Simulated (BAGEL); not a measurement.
**C2H8Si (dimethylsilane) at PBE0/def2-SVP (density fitting with qzvpp-jkfit)**

Aim: the energy change on altering one bond length of C2H8Si (dimethylsilane) at PBE0/def2-SVP (density fitting with qzvpp-jkfit), from 2 runs. 

Program for the calculation: BAGEL 1.2.2.

3 further runs of the same task are left out: 3 set aside as unsound or not needed. Runs told in other sessions of the task aren't counted.

**Measured values to compare with.**

NIST CCCBDB quotes, for the gas: dipole moment 0.75 D.

The results are compared with them further down.

### Step 1. The system as given

The species is C2H8Si (11 atoms), meant as a singlet with charge 0. SMILES: `C[SiH2]C`. Geometry: relaxed at PBE0-D4/def2-TZVP.

Bond lengths: C1–Si2 1.872 Å, Si2–C3 1.872 Å, C1–H4 1.092 Å, C1–H5 1.093 Å, C1–H6 1.093 Å, Si2–H7 1.491 Å, Si2–H8 1.491 Å, C3–H9 1.093 Å, C3–H10 1.092 Å, C3–H11 1.093 Å. Some angles: C1–Si2–C3 111.5°, C1–Si2–H7 109.5°, C1–Si2–H8 109.5°, C3–Si2–H7 109.5°, C3–Si2–H8 109.5°, Si2–C1–H4 111.0°, Si2–C1–H5 110.9°, Si2–C1–H6 110.9°, Si2–C3–H9 110.9°, Si2–C3–H10 111.0°.

### Step 2. The energy at PBE0/def2-SVP (density fitting with qzvpp-jkfit)

Input file dft.json:

```json
{ "bagel": [

{
  "title": "molecule",
  "basis": "svp",
  "df_basis": "qzvpp-jkfit",
  "angstrom": true,
  "geometry": [
    { "atom": "C", "xyz": [   -1.050200,    0.967200,   -0.661200 ] },
    { "atom": "Si", "xyz": [   -0.309200,   -0.653200,   -0.087600 ] },
    { "atom": "C", "xyz": [    1.346600,   -0.392300,    0.745700 ] },
    { "atom": "H", "xyz": [   -2.015800,    0.806900,   -1.146100 ] },
    { "atom": "H", "xyz": [   -0.391700,    1.464600,   -1.377800 ] },
    { "atom": "H", "xyz": [   -1.204900,    1.644900,    0.182100 ] },
    { "atom": "H", "xyz": [   -0.139900,   -1.564200,   -1.256100 ] },
    { "atom": "H", "xyz": [   -1.245100,   -1.319300,    0.863300 ] },
    { "atom": "H", "xyz": [    2.058200,    0.075200,    0.060400 ] },
    { "atom": "H", "xyz": [    1.772600,   -1.342000,    1.077400 ] },
    { "atom": "H", "xyz": [    1.244800,    0.255200,    1.620300 ] }
  ]
},
{
  "title": "ks",
  "xc_func": "pbe0"
},
{
  "title": "print",
  "file": "orbitals.molden",
  "orbitals": true
}

]}
```

Started as:

```sh
$ BAGEL_NUM_THREADS=1 BAGEL dft.json > dft.out
```

Log:

```text
* using 1 threads per process

  ===============================================================
  ===============================================================

  *** Geometry ***

  { "atom" : "C", "xyz" : [     -1.984590,      1.827743,     -1.249487 ] },
  { "atom" : "Si", "xyz" : [     -0.584303,     -1.234369,     -0.165540 ] },
  { "atom" : "C", "xyz" : [      2.544705,     -0.741340,      1.409169 ] },
  { "atom" : "H", "xyz" : [     -3.809310,      1.524820,     -2.165815 ] },
  { "atom" : "H", "xyz" : [     -0.740206,      2.767693,     -2.603665 ] },
  { "atom" : "H", "xyz" : [     -2.276931,      3.108411,      0.344119 ] },
  { "atom" : "H", "xyz" : [     -0.264373,     -2.955910,     -2.373685 ] },
  { "atom" : "H", "xyz" : [     -2.352898,     -2.493116,      1.631401 ] },
  { "atom" : "H", "xyz" : [      3.889434,      0.142107,      0.114139 ] },
  { "atom" : "H", "xyz" : [      3.349729,     -2.536012,      2.035991 ] },
  { "atom" : "H", "xyz" : [      2.352331,      0.482258,      3.061923 ] },

  Number of auxiliary basis functions:      422

  Since a DF basis is specified, we compute 2- and 3-index integrals:
    o Being stored without compression. Storage requirement is 0.025 GB

  Number of basis functions:       86
  Number of electrons      :       34

    * METHOD: MOLECULE                             0.19

  *** Kohn-Sham DFT ***

    * Removing 19583 points whose weight is below 1.00e-10
    * Grid points: 144383

  === Nuclear Repulsion ===
   114.1585042208

       - DIIS with orbital gradients will be used.

  === KS iteration (pbe0 / svp) ===
      0       -348.04497396          0.11847829           0.44
      1       -358.75041665          0.11209906           0.43
      2       -361.70797727          0.11450674           0.43
      3       -369.96095217          0.02024847           0.42
      4       -370.12961406          0.00780742           0.43
      5       -370.14950063          0.00334054           0.43
      6       -370.15385942          0.00095176           0.43
      7       -370.15433115          0.00022335           0.43
      8       -370.15435267          0.00004792           0.42
      9       -370.15435358          0.00000475           0.43
     10       -370.15435359          0.00000244           0.43
     11       -370.15435359          0.00000069           0.43
     12       -370.15435359          0.00000012           0.43
     13       -370.15435359          0.00000003           0.43
     14       -370.15435359          0.00000001           0.42
    * SCF iteration converged.

    * Permanent dipole moment:
           (   -0.137826,    -0.283837,    -0.039074) a.u.

    * METHOD: KS                                   7.33

    * METHOD: PRINT                                0.02

  ===============================================================
```

It took 7.8 s on 1 thread of Arm Neoverse V1, shared host; peak memory 0.54 GiB.

### Step 3. The distorted shape at the same level

Input file calc.json:

```json
{ "bagel" : [

{
  "title" : "molecule",
  "basis" : "svp",
  "df_basis" : "qzvpp-jkfit",
  "angstrom" : "true",
  "geometry" : [
    { "atom" : "C", "xyz" : [      -0.926435,       0.425019,      -1.335867 ] },
    { "atom" : "Si", "xyz" : [      -0.185435,      -1.195381,      -0.762267 ] },
    { "atom" : "C", "xyz" : [       1.470365,      -0.934481,       0.071033 ] },
    { "atom" : "H", "xyz" : [      -1.892035,       0.264719,      -1.820767 ] },
    { "atom" : "H", "xyz" : [      -0.267935,       0.922419,      -2.052467 ] },
    { "atom" : "H", "xyz" : [      -1.204900,       1.644900,       0.182100 ] },
    { "atom" : "H", "xyz" : [      -0.016135,      -2.106381,      -1.930767 ] },
    { "atom" : "H", "xyz" : [      -1.121335,      -1.861481,       0.188633 ] },
    { "atom" : "H", "xyz" : [       2.181965,      -0.466981,      -0.614267 ] },
    { "atom" : "H", "xyz" : [       1.896365,      -1.884181,       0.402733 ] },
    { "atom" : "H", "xyz" : [       1.368565,      -0.286981,       0.945633 ] }
  ]
},

{ "title" : "ks", "xc_func" : "pbe0" },

{ "title" : "print", "file" : "orbitals.molden", "orbitals" : "true" }

]}
```

Started as:

```sh
$ BAGEL_NUM_THREADS=1 BAGEL calc.json > calc.out
```

Log:

```text
* using 1 threads per process

  ===============================================================
  ===============================================================

  *** Geometry ***

  { "atom" : "C", "xyz" : [     -1.750708,      0.803170,     -2.524423 ] },
  { "atom" : "Si", "xyz" : [     -0.350421,     -2.258943,     -1.440476 ] },
  { "atom" : "C", "xyz" : [      2.778587,     -1.765913,      0.134233 ] },
  { "atom" : "H", "xyz" : [     -3.575428,      0.500246,     -3.440751 ] },
  { "atom" : "H", "xyz" : [     -0.506324,      1.743119,     -3.878601 ] },
  { "atom" : "H", "xyz" : [     -2.276931,      3.108411,      0.344119 ] },
  { "atom" : "H", "xyz" : [     -0.030491,     -3.980483,     -3.648621 ] },
  { "atom" : "H", "xyz" : [     -2.119016,     -3.517689,      0.356465 ] },
  { "atom" : "H", "xyz" : [      4.123316,     -0.882466,     -1.160796 ] },
  { "atom" : "H", "xyz" : [      3.583610,     -3.560586,      0.761055 ] },
  { "atom" : "H", "xyz" : [      2.586213,     -0.542315,      1.786987 ] },

  Number of auxiliary basis functions:      422

  Since a DF basis is specified, we compute 2- and 3-index integrals:
    o Being stored without compression. Storage requirement is 0.025 GB

  Number of basis functions:       86
  Number of electrons      :       34

    * METHOD: MOLECULE                             0.19

  *** Kohn-Sham DFT ***

    * Removing 18700 points whose weight is below 1.00e-10
    * Grid points: 145266

  === Nuclear Repulsion ===
   111.8578443069

       - DIIS with orbital gradients will be used.

  === KS iteration (pbe0 / svp) ===
      0       -347.55581444          0.11638687           0.45
      1       -356.49413179          0.10993063           0.43
      2       -353.73414877          0.12186645           0.43
      3       -366.99811434          0.06439557           0.43
      4       -369.70762809          0.02427751           0.44
      5       -370.00894615          0.00479282           0.44
      6       -370.02253973          0.00258420           0.44
      7       -370.02691618          0.00042690           0.43
      8       -370.02701136          0.00012915           0.43
      9       -370.02701805          0.00003814           0.43
     10       -370.02701868          0.00001092           0.43
     11       -370.02701875          0.00000237           0.44
     12       -370.02701875          0.00000029           0.42
     13       -370.02701875          0.00000014           0.43
     14       -370.02701875          0.00000008           0.43
     15       -370.02701875          0.00000001           0.43
    * SCF iteration converged.

    * Permanent dipole moment:
           (   -0.217099,    -0.010124,     0.191081) a.u.

    * METHOD: KS                                   7.85

    * METHOD: PRINT                                0.02

  ===============================================================
```

Wall time 8.4 s (1 thread of Arm Neoverse V1, shared host); peak memory 0.54 GiB.

### Step 4. Summary of results

At PBE0/def2-SVP (density fitting with qzvpp-jkfit):

| quantity | value |
| --- | --- |
| first shape: total energy | -370.15435 Eh |
| first shape: dipole moment | 0.81 D |
| first shape: HOMO energy | -8.82 eV |
| first shape: LUMO energy | 1.63 eV |
| first shape: HOMO–LUMO gap | 10.45 eV |
| distorted shape: total energy | -370.02702 Eh |
| distorted shape: dipole moment | 0.74 D |
| distorted shape: HOMO energy | -7.99 eV |
| distorted shape: LUMO energy | -1.89 eV |
| distorted shape: HOMO–LUMO gap | 6.10 eV |
| energy change with the C1–H6 bond stretched from 1.093 to 1.967 Å | 3.465 eV |

**Reading.** With the C1–H6 bond stretched from 1.093 to 1.967 Å the energy rises by 3.46 eV (334 kJ/mol). The first shape isn't relaxed at this level, so the change isn't measured from a minimum. A restricted reference can't describe the breaking bond well at this length. Experiment gives 0.75 D for the dipole moment (NIST CCCBDB), so the computed value is 0.06 D (8 %) too high.
